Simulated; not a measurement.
# C4H8O: a spread of methods and bases, part 2 of 2

Gaussian basis; the settings change from run to run. The steps go on from the part before.

## 7. wB97X/def2-TZVPD

This run has a grid of angular degree 47, high accuracy.

in.yaml

```yaml
crystal:
  periodic: [false, false, false]
  atoms:
    - {symbol: O, position_ang: [-1.471179, 0.219920, 1.431883]}
    - {symbol: C, position_ang: [-0.232544, 0.248680, 0.775440]}
    - {symbol: C, position_ang: [0.222587, -1.095802, 0.210037]}
    - {symbol: C, position_ang: [0.806758, -0.329678, -0.993464]}
    - {symbol: C, position_ang: [-0.135626, 0.838921, -0.644039]}
    - {symbol: H, position_ang: [-1.652718, 1.091941, 1.791096]}
    - {symbol: H, position_ang: [0.545464, 0.677021, 1.422103]}
    - {symbol: H, position_ang: [-0.653947, -1.678485, -0.082198]}
    - {symbol: H, position_ang: [0.882261, -1.716878, 0.816945]}
    - {symbol: H, position_ang: [1.854585, -0.066539, -0.836593]}
    - {symbol: H, position_ang: [0.705719, -0.783422, -1.979032]}
    - {symbol: H, position_ang: [0.227033, 1.861609, -0.762895]}
    - {symbol: H, position_ang: [-1.098402, 0.732715, -1.149284]}
basis:
  gaussian: {orbitals: def2-TZVPD, final_grid: {core_spheres: 20, valence_spheres: 16, degree: 47}}
hamiltonian: {xc: {name: wB97X}}
accuracy: high
output: {forces: true}
```

The run is started by

```bash
$ dft run in.yaml --threads 4 --pin off --events-out ev --progress --plain --max-ram 10444MiB
```

The program printed:

```text
Functional definition: wB97X
  name "wB97X"
  cite "Chai & Head-Gordon, J. Chem. Phys. 128, 084106 (2008) doi:10.1063/1.2834918"
  cite "Becke, J. Chem. Phys. 107, 8554 (1997) doi:10.1063/1.475007"
  parameter omega = 0.3/bohr
  parameter cx = 0.157706
  parameter cx1 = 0.726479
  parameter cx2 = 1.04760
  parameter cx3 = -5.70635
  parameter cx4 = 13.2794
  parameter css1 = -4.33879
  parameter css2 = 18.2308
  parameter css3 = -31.7430
  parameter css4 = 17.2901
  parameter cos1 = 2.37031
  parameter cos2 = -11.3995
  parameter cos3 = 6.58405
  parameter cos4 = -3.78132
  # The coefficients of nought are those of the uniform gas.
  exchange = spin_sum(e_x_unif_sr(omega)*poly(b97_u_x, 1 - cx, cx1, cx2, cx3, cx4)) + cx*exact_x_sr(omega)
      + exact_x_lr(omega)
  correlation = spin_sum(e_c_pw_same_spin*poly(b97_u_same, 1, css1, css2, css3, css4))
      + integral(e_c_pw_opposite_spin*poly(b97_u_opposite, 1, cos1, cos2, cos3, cos4))
4291 factors; integrals over basis functions are off by at most 3.8e-9 eV
601 factors; integrals over basis functions are off by at most 2.4e-9 eV
mean field evaluation 1: about -6319.8062 eV, gradient 5.3e1 eV
mean field evaluation 2: about -6321.5127 eV, gradient 4.8e1 eV
mean field evaluation 4: about -6325.5648 eV, gradient 2.5e0 eV
mean field evaluation 8: about -6325.6756 eV, gradient 1.5e-1 eV
mean field evaluation 16: about -6325.6757 eV, gradient 4.4e-5 eV
mean field -6325.67567836 eV, -232.4642934829 hartree, gradient 8.0e-8 eV, S^2 0.000000; 0 other end points of the search recorded, 0 dependent functions left out
the calculation of the forces begins
reference -6325.67567390 eV, -232.4642933189 hartree; 20, 20 occupied and 240, 240 virtual orbitals, 4291 factors
Total energy: -6325.67567390 eV, -232.4642933189 hartree
Atom 0 at    -1.471179     0.219920     1.431883 Å, force    -0.121638     0.099635     0.083749 eV/Å
Atom 1 at    -0.232544     0.248680     0.775440 Å, force     0.226726    -0.001827    -0.053821 eV/Å
Atom 2 at     0.222587    -1.095802     0.210037 Å, force    -0.018071    -0.088482     0.018935 eV/Å
Atom 3 at     0.806758    -0.329678    -0.993464 Å, force     0.070911    -0.013156    -0.056782 eV/Å
Atom 4 at    -0.135626     0.838921    -0.644039 Å, force    -0.065381     0.052493    -0.029984 eV/Å
Atom 5 at    -1.652718     1.091941     1.791096 Å, force    -0.037626    -0.054004     0.002335 eV/Å
Atom 6 at     0.545464     0.677021     1.422103 Å, force    -0.049689    -0.017992    -0.010532 eV/Å
Atom 7 at    -0.653947    -1.678485    -0.082198 Å, force     0.019388     0.017444     0.007027 eV/Å
Atom 8 at     0.882261    -1.716878     0.816945 Å, force    -0.010292     0.030634    -0.018918 eV/Å
Atom 9 at     1.854585    -0.066539    -0.836593 Å, force    -0.029936    -0.004412     0.000233 eV/Å
Atom 10 at     0.705719    -0.783422    -1.979032 Å, force    -0.006182     0.013964     0.031341 eV/Å
Atom 11 at     0.227033     1.861609    -0.762895 Å, force    -0.001099    -0.035951     0.014214 eV/Å
Atom 12 at    -1.098402     0.732715    -1.149284 Å, force     0.022889     0.001654     0.012204 eV/Å
Dipole moment:     0.184037     0.259612    -0.031868 e Å
```

Run time: 20 s. Hardware: 4 threads of Arm Neoverse V2, shared host; peak memory 2.3 GiB.

Largest force 0.233 eV/Å, dipole 1.54 D.

## 8. wPBEh/aug-cc-pVTZ

Edit in.yaml of step 7 so:

```diff
@@ -17,5 +17,4 @@
 basis:
-  gaussian: {orbitals: def2-TZVPD, final_grid: {core_spheres: 20, valence_spheres: 16, degree: 47}}
-hamiltonian: {xc: {name: wB97X}}
-accuracy: high
+  gaussian: {orbitals: aug-cc-pVTZ}
+hamiltonian: {xc: {name: wPBEh}}
 output: {forces: true}
```

Same command.

The program printed, shortened:

```text
Functional definition: wPBEh
  name "wPBEh"
  cite "Heyd, Scuseria & Ernzerhof, J. Chem. Phys. 118, 8207 (2003) doi:10.1063/1.1564060"
  cite "Krukau, Vydrov, Izmaylov & Scuseria, J. Chem. Phys. 125, 224106 (2006) doi:10.1063/1.2404663"
  cite "Heyd & Scuseria, J. Chem. Phys. 120, 7274 (2004) doi:10.1063/1.1668634"
  cite "Ernzerhof & Perdew, J. Chem. Phys. 109, 3313 (1998) doi:10.1063/1.476928"
  cite "Perdew, Burke & Ernzerhof, Phys. Rev. Lett. 77, 3865 (1996) doi:10.1103/PhysRevLett.77.3865"
  parent pbe
[...]
1519 factors; their error is unknown
164 factors; integrals over basis functions are off by at most 1.1e-6 eV
[...]
mean field -6320.32420943 eV, -232.2676306271 hartree, gradient 2.5e-5 eV, S^2 0.000000; 0 other end points of the search recorded, 0 dependent functions left out
[...]
Atom 3 at     0.806758    -0.329678    -0.993464 Å, force     0.045299    -0.010144    -0.040711 eV/Å
Atom 4 at    -0.135626     0.838921    -0.644039 Å, force    -0.026605     0.032282    -0.032024 eV/Å
Atom 5 at    -1.652718     1.091941     1.791096 Å, force    -0.014168    -0.071678    -0.008666 eV/Å
Atom 6 at     0.545464     0.677021     1.422103 Å, force    -0.039559    -0.018198    -0.017470 eV/Å
Atom 7 at    -0.653947    -1.678485    -0.082198 Å, force     0.028281     0.015925     0.008060 eV/Å
Atom 8 at     0.882261    -1.716878     0.816945 Å, force    -0.019077     0.019240    -0.018519 eV/Å
Atom 9 at     1.854585    -0.066539    -0.836593 Å, force    -0.033804    -0.007861    -0.005804 eV/Å
Atom 10 at     0.705719    -0.783422    -1.979032 Å, force     0.004646     0.014767     0.031758 eV/Å
Atom 11 at     0.227033     1.861609    -0.762895 Å, force    -0.011712    -0.031541     0.006793 eV/Å
Atom 12 at    -1.098402     0.732715    -1.149284 Å, force     0.032305     0.005049     0.013102 eV/Å
Dipole moment:     0.174726     0.253499    -0.027699 e Å
```

It took 9.5 s on 4 threads of Arm Neoverse V2, shared host; peak memory 1.9 GiB.

Largest force 0.144 eV/Å, dipole 1.48 D.

## 9. HSE06/cc-pVTZ-DK

Options: multiplicity 3, a grid of angular degree 47, D3(BJ) dispersion.

Edit in.yaml of step 8 so:

```diff
@@ -17,4 +17,4 @@
 basis:
-  gaussian: {orbitals: aug-cc-pVTZ}
-hamiltonian: {xc: {name: wPBEh}}
-output: {forces: true}
+  gaussian: {orbitals: cc-pVTZ-DK, final_grid: {core_spheres: 20, valence_spheres: 16, degree: 47}}
+magnetization: {spin_polarized: true, initial_magnetization: 2}
+hamiltonian: {xc: {name: HSE06}, dispersion: d3bj}
```

The command is unchanged.

The program printed, shortened:

```text
Functional definition: HSE06
  name "HSE06"
  cite "Heyd, Scuseria & Ernzerhof, J. Chem. Phys. 118, 8207 (2003) doi:10.1063/1.1564060"
  cite "Krukau, Vydrov, Izmaylov & Scuseria, J. Chem. Phys. 125, 224106 (2006) doi:10.1063/1.2404663"
  cite "Heyd & Scuseria, J. Chem. Phys. 120, 7274 (2004) doi:10.1063/1.1668634"
  cite "Ernzerhof & Perdew, J. Chem. Phys. 109, 3313 (1998) doi:10.1063/1.476928"
  cite "Perdew, Burke & Ernzerhof, Phys. Rev. Lett. 77, 3865 (1996) doi:10.1103/PhysRevLett.77.3865"
  parent pbe
[...]
  # The whole range is PBE's own exchange, as in plane waves. The composition of these papers is wPBEh.
[...]
1343 factors; their error is unknown
113 factors; integrals over basis functions are off by at most 3.2e-7 eV
[...]
mean field -6315.61137678 eV, -232.0944372216 hartree, gradient 3.9e-5 eV, S^2 2.005399; 4 other end points of the search recorded, 0 dependent functions left out
reference -6315.61142240 eV, -232.0944388979 hartree; 21, 19 occupied and 241, 243 virtual orbitals, 1343 factors
Total energy: -6315.75862870 eV, -232.0998486296 hartree
Relativity: scalar
```

Wall time 11 s (4 threads of Arm Neoverse V2, shared host); peak memory 1 GiB.

⟨S²⟩ 2.005.

## 10. HSE06/aug-pcseg-2

Set apart from the defaults: unrestricted orbitals, density fitting with cc-pVTZ-jkfit.

Edit in.yaml of step 9 so:

```diff
@@ -17,4 +17,4 @@
 basis:
-  gaussian: {orbitals: cc-pVTZ-DK, final_grid: {core_spheres: 20, valence_spheres: 16, degree: 47}}
-magnetization: {spin_polarized: true, initial_magnetization: 2}
-hamiltonian: {xc: {name: HSE06}, dispersion: d3bj}
+  gaussian: {orbitals: aug-pcseg-2, fitting: {mean_field: cc-pVTZ-jkfit}}
+magnetization: {spin_polarized: true, initial_magnetization: 0}
+hamiltonian: {xc: {name: HSE06}}
```

Same command.

The program printed, shortened:

```text
Functional definition: HSE06
  name "HSE06"
  cite "Heyd, Scuseria & Ernzerhof, J. Chem. Phys. 118, 8207 (2003) doi:10.1063/1.1564060"
  cite "Krukau, Vydrov, Izmaylov & Scuseria, J. Chem. Phys. 125, 224106 (2006) doi:10.1063/1.2404663"
  cite "Heyd & Scuseria, J. Chem. Phys. 120, 7274 (2004) doi:10.1063/1.1668634"
  cite "Ernzerhof & Perdew, J. Chem. Phys. 109, 3313 (1998) doi:10.1063/1.476928"
  cite "Perdew, Burke & Ernzerhof, Phys. Rev. Lett. 77, 3865 (1996) doi:10.1103/PhysRevLett.77.3865"
  parent pbe
[...]
  # The whole range is PBE's own exchange, as in plane waves. The composition of these papers is wPBEh.
[...]
635 factors; integrals over basis functions are off by at most 7.8e-1 eV
635 factors; integrals over basis functions are off by at most 3.6e-6 eV
[...]
mean field -6319.51947219 eV, -232.2380570787 hartree, gradient 6.2e-5 eV, S^2 0.000000; 0 other end points of the search recorded, 0 dependent functions left out
reference -6319.51954042 eV, -232.2380595864 hartree; 20, 20 occupied and 394, 394 virtual orbitals, 635 factors
Total energy: -6319.51954042 eV, -232.2380595864 hartree
```

Wall time 11 s (4 threads of Arm Neoverse V2, shared host); peak memory 1.8 GiB.

⟨S²⟩ 0.000.

## 11. All runs side by side

```csv
level,charge,multiplicity,geometry,functions,energy (eV),time
B97M-V/def2-mTZVPP,0,1,relaxed,140,-6326.342,2.5 s
B2GP-PLYP/x2c-TZVPPall,-1,2,relaxed,267,-6321.046,49 s
r2SCAN50/6-31++G**,0,1,relaxed,143,-6320.464,9 s
B97M-V/def2-TZVPP,0,1,relaxed,267,-6326.785,8.5 s
r2SCAN0/aug-cc-pVTZ,0,1,relaxed,414,-6322.830,9 s
wB97X/def2-TZVPD,0,1,relaxed,260,-6325.676,20 s
wPBEh/aug-cc-pVTZ,0,1,relaxed,414,-6320.324,9.5 s
HSE06/cc-pVTZ-DK,0,3,relaxed,262,-6315.759,11 s
HSE06/aug-pcseg-2,0,1,relaxed,414,-6319.520,11 s
```

## 12. Results

This closing draws on all 2 parts.

| quantity | value |
| --- | --- |
| runs | 9 |
| quickest | B97M-V/def2-mTZVPP, 2.5 s |
| slowest | B2GP-PLYP/x2c-TZVPPall, 49 s |
| spread of total energies, same state and geometry | 7.3 eV |
| dipole, same state and geometry | 1.40 to 1.70 D |

What this shows: Run time spans a factor of 20, from B97M-V/def2-mTZVPP to B2GP-PLYP/x2c-TZVPPall. The jobs differ in tasks and options as well as level. The totals spread over 7 eV; they can't be compared across methods or bases. At that geometry and state the dipole changes by 22 % between the lowest and highest value.
